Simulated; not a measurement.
System: CaB6-type CaB6. Method: rVV10 (plane waves, PAW).

Settings: plane-wave cutoff 520 eV, 8×8×8 k mesh, Fermi–Dirac smearing 0.01 eV, scalar-relativistic PAW data made under PBE.

Response to compression and expansion:

Shape and atoms are relaxed at each volume.

| V (Å³/atom) | P (GPa) | direct gap at Γ (eV) |
|---|---|---|
| 9.746 | 6.66 | 3.217 |
| 9.949 | 3.17 | 3.208 |
| 10.152 | 0.00 | 3.200 |
| 10.355 | -2.90 | 3.195 |
| 10.558 | -5.53 | 3.191 |

The smallest gap lies away from Γ, on the line from Γ to X. At the equilibrium volume it is 0.07 eV on the 8×8×8 mesh and 0.03 eV with added k points, so it isn't converged with sampling: the bands may touch between the sampled points, and these values are only upper bounds on the gap at this level.

Measured, for comparison: band gap 1 eV (temperature not stated, no zero-point or thermal correction; as tabulated in Wu et al. (2004), arXiv:cond-mat/0401246).
